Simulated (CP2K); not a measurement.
**C3H3NO (oxazole) at PM6**

What is the vertical ionisation energy of C3H3NO (oxazole) at PM6? 

Program for the calculation: CP2K 2026.2.

2 further runs of the same task are left out: 2 set aside as unsound or not needed.

**The experiment to reproduce.**

NIST CCCBDB quotes, for the gas: dipole moment 1.5 D.

How close the calculation comes is told below.

### 1 The system as given

C3H3NO has 8 atoms, charge 0, and is taken as a singlet. SMILES: `c1cocn1`. The shape is that of a PBE0-D4/def2-TZVP optimisation.

Bond lengths: C1–C2 1.348 Å, C2–O3 1.358 Å, O3–C4 1.344 Å, C1–N5 1.382 Å, C4–N5 1.285 Å, C1–H6 1.078 Å, C2–H7 1.076 Å, C4–H8 1.079 Å. Some angles: C1–C2–O3 107.9°, C2–C1–N5 109.0°, C2–O3–C4 104.3°, O3–C4–N5 114.7°, C1–N5–C4 104.2°, C1–C2–H7 135.2°, O3–C2–H7 117.0°, C2–C1–H6 129.0°, N5–C1–H6 122.1°, O3–C4–H8 116.9°.

### 2 A single-point energy at PM6

Input file molecule.xyz:

```xyz
8

C     -0.061900     0.929600     0.395600
C      1.003400     0.196300     0.014100
O      0.543600    -0.991000    -0.459600
C     -0.792200    -0.904500    -0.335200
N     -1.214100     0.202900     0.162800
H     -0.086300     1.920900     0.818200
H      2.069100     0.345200     0.007300
H     -1.369200    -1.756600    -0.659100
```

Input file molecule.inp:

```
&FORCE_EVAL
  METHOD Quickstep
  &DFT
    &QS
      METHOD PM6
      EPS_DEFAULT 1.0E-10
      &SE
        &COULOMB
          CUTOFF [angstrom] 50
          RC_RANGE [angstrom] 0
        &END COULOMB
        &EXCHANGE
          CUTOFF [angstrom] 50
          RC_RANGE [angstrom] 0
        &END EXCHANGE
      &END SE
    &END QS
    &POISSON
      PERIODIC NONE
      POISSON_SOLVER ANALYTIC
    &END POISSON
    &SCF
      SCF_GUESS ATOMIC
      EPS_SCF 1.0E-07
      MAX_SCF 80
      ADDED_MOS 4
      &DIAGONALIZATION
        ALGORITHM STANDARD
      &END DIAGONALIZATION
      &MIXING
        METHOD DIRECT_P_MIXING
        ALPHA 0.4
      &END MIXING
    &END SCF
    &PRINT
      &MOMENTS
        PERIODIC F
        REFERENCE COM
        MAX_MOMENT 1
      &END MOMENTS
      &MO ON
        ENERGIES T
        OCCUPATION_NUMBERS T
        NDIGITS 6
        &EACH
          QS_SCF 0
        &END EACH
        ADD_LAST NUMERIC
      &END MO
      &HIRSHFELD OFF
      &END HIRSHFELD
    &END PRINT
  &END DFT
  &SUBSYS
    &CELL
      ABC 19.4 19.7 17.5
      PERIODIC NONE
    &END CELL
    &TOPOLOGY
      COORD_FILE_NAME molecule.xyz
      COORD_FILE_FORMAT XYZ
      &CENTER_COORDINATES
      &END CENTER_COORDINATES
    &END TOPOLOGY
  &END SUBSYS
&END FORCE_EVAL

&GLOBAL
  PROJECT_NAME molecule
  RUN_TYPE ENERGY
  PRINT_LEVEL MEDIUM
&END GLOBAL
```

Started as:

```
$ OMP_NUM_THREADS=1 cp2k.psmp -i molecule.inp -o molecule.out
```

The program printed:

```text
CP2K| version string:                                       CP2K version 2026.2
[...]
 GLOBAL| Method name                                                        CP2K
[...]
 GLOBAL| Run type                                                         ENERGY
[...]
                             - Atoms:                                          8
[...]
                             - Spherical basis functions:                     23
[...]
 Number of electrons:                                                         26
[...]
     1 P_Mix/Diag. 0.40E+00    0.0     0.71227032       -25.2589299961 -2.53E+01
[...]
    22 DIIS/Diag.  0.66E-07    0.0     0.00000010       -32.2545795350 -7.82E-14
  *** SCF run converged in    22 steps ***
  Core-core repulsion energy [eV]:                           1952.53719675092702
  Core Hamiltonian energy [eV]:                             -1425.79375084271146
  Two-electron integral energy [eV]:                        -2808.87038153541926
  Electronic energy [eV]:                                   -2830.22894161042132
  Total energy [eV]:                                         -877.69174485949407
  Atomic reference energy [eV]:                               877.91668506981148
  Heat of formation [kcal/mol]:                                 5.18724489032599
[...]
 SE_DIPOLE| Moment [Debye]         -1.84377022       0.44740788       0.31118983
 SE_DIPOLE| Derivative [a.u.]       0.00000000       0.00000000       0.00000000
 ENERGY| Total FORCE_EVAL ( QS ) energy [hartree]            -32.254579535028810
[...]
```

Run time: 0.28 s. Hardware: 1 thread of Arm Neoverse V1, shared host.

### 3 The doublet cation, same level

molecule.xyz is that of step 2.

Input file molecule.inp:

```
&FORCE_EVAL
   METHOD Quickstep
   &DFT
      CHARGE 1
      MULTIPLICITY 2
      UKS T
      &QS
         METHOD PM6
         EPS_DEFAULT 1.0E-10
         &SE
            &COULOMB
               CUTOFF [angstrom] 50
               RC_RANGE [angstrom] 0
            &END
            &EXCHANGE
               CUTOFF [angstrom] 50
               RC_RANGE [angstrom] 0
            &END
         &END
      &END
      &POISSON
         PERIODIC NONE
         POISSON_SOLVER ANALYTIC
      &END
      &SCF
         SCF_GUESS ATOMIC
         EPS_SCF 1.0E-07
         MAX_SCF 80
         ADDED_MOS 4
         &DIAGONALIZATION
            ALGORITHM STANDARD
         &END
         &MIXING
            METHOD DIRECT_P_MIXING
            ALPHA 0.4
         &END
      &END
      &PRINT
         &MOMENTS
            PERIODIC F
            REFERENCE COM
            MAX_MOMENT 1
         &END
         &MO ON
            ENERGIES T
            OCCUPATION_NUMBERS T
            NDIGITS 6
            &EACH
               QS_SCF 0
            &END
            ADD_LAST NUMERIC
         &END
         &HIRSHFELD OFF
         &END
      &END
   &END
   &SUBSYS
      &CELL
         ABC [angstrom] 19.4 19.7 17.5
         PERIODIC NONE
      &END
      &TOPOLOGY
         COORD_FILE_NAME molecule.xyz
         COORD_FILE_FORMAT XYZ
         &CENTER_COORDINATES
         &END
      &END
   &END
&END

&GLOBAL
   PROJECT_NAME molecule
   RUN_TYPE ENERGY
   PRINT_LEVEL MEDIUM
&END
```

Started as:

```
$ OMP_NUM_THREADS=1 cp2k.psmp molecule.inp > molecule.out
```

The program printed:

```text
CP2K| version string:                                       CP2K version 2026.2
[...]
 GLOBAL| Method name                                                        CP2K
[...]
 GLOBAL| Run type                                                         ENERGY
[...]
                             - Atoms:                                          8
[...]
                             - Spherical basis functions:                     23
[...]
 Number of electrons:                                                         13
[...]
     1 P_Mix/Diag. 0.40E+00    0.0     0.35645021       -24.7862907513 -2.48E+01
[...]
    28 DIIS/Diag.  0.39E-07    0.0     0.00000010       -31.8826352581 -2.91E-13
  *** SCF run converged in    28 steps ***
  Core-core repulsion energy [eV]:                           1952.53719675092702
  Core Hamiltonian energy [eV]:                             -1388.43850109723553
  Two-electron integral energy [eV]:                        -2863.33864404229007
  Electronic energy [eV]:                                   -2820.10782311838057
  Total energy [eV]:                                         -867.57062636745366
  Atomic reference energy [eV]:                               877.91668506981148
  Heat of formation [kcal/mol]:                               238.58580048046500
[...]
 SE_DIPOLE| Moment [Debye]         -2.59576548      -0.45000988      -0.02013633
 SE_DIPOLE| Derivative [a.u.]       0.00000000       0.00000000       0.00000000
 ENERGY| Total FORCE_EVAL ( QS ) energy [hartree]            -31.882635258126413
[...]
```

It took 0.3 s on 1 thread of Arm Neoverse V1, shared host.

### 4 Results

Level: PM6.

| quantity | value |
| --- | --- |
| singlet C3H3NO: total energy | -32.25458 Eh |
| singlet C3H3NO: dipole moment | 1.92 D |
| singlet C3H3NO: HOMO energy | -10.40 eV |
| singlet C3H3NO: LUMO energy | 0.10 eV |
| singlet C3H3NO: HOMO–LUMO gap | 10.50 eV |
| singlet C3H3NO: heat of formation | 5.2 kcal/mol |
| doublet cation: total energy | -31.88264 Eh |
| doublet cation: HOMO energy (highest over α and β) | -17.71 eV |
| doublet cation: LUMO energy (lowest over α and β) | -9.83 eV |
| doublet cation: heat of formation | 238.6 kcal/mol |
| vertical ionisation energy (to the doublet cation) | 10.121 eV |

Removing an electron at fixed nuclei costs 10.12 eV (233 kcal/mol). Experiment gives 1.50 D for the dipole moment (NIST CCCBDB), so the computed value is 0.42 D (28 %) too high.
